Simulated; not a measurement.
Zinc-blende GaAs, relaxed (plane waves) with several semilocal functionals. Each gives its own volume and its own bulk modulus:

| level | V0 (Å³/atom) | bulk modulus B0 (GPa) | ln V0 | ln B0 |
|---|---|---|---|---|
| LDA | 21.987 | 74.29 | 3.0905 | 4.3080 |
| PBEsol-D3(BJ) | 21.991 | 74.83 | 3.0906 | 4.3152 |
| r²SCAN-D4 | 22.466 | 74.82 | 3.1120 | 4.3151 |
| r²SCAN | 22.747 | 72.30 | 3.1244 | 4.2808 |
| PBE-D3(BJ) | 22.854 | 67.65 | 3.1291 | 4.2143 |
| RPBE | 24.444 | 54.80 | 3.1964 | 4.0037 |

Problem. Fit a straight line to ln B0 against ln V0. What does it predict for PBEsol, whose volume is 22.654 Å³/atom?

Solution. With x = ln V0 and y = ln B0: means 3.12383 and 4.23952; Σ(Δx Δy) = -0.02291, Σ(Δx²) = 0.007650, so the slope is -2.99. At x = 3.1203 the line gives y = 4.23952 + (-2.99) × (3.1203 − 3.12383) = 4.2501, or 70.11 GPa. The run with PBEsol gives 69.22 GPa, -1.3 % from the line. The rows used scatter about it by up to 4.4 %, while the largest value lies 37 % above the smallest.

Measured: 76.7 GPa (measured, 0 K value with the zero-point phonon effect removed; as tabulated in Mejia-Rodriguez and Trickey (2018), arXiv:1807.09216).

The program's density-functional and Hartree–Fock values are scalar-relativistic unless marked +SOC, with PAW data made under PBE.

The program is a quantum-chemistry and plane-wave code.
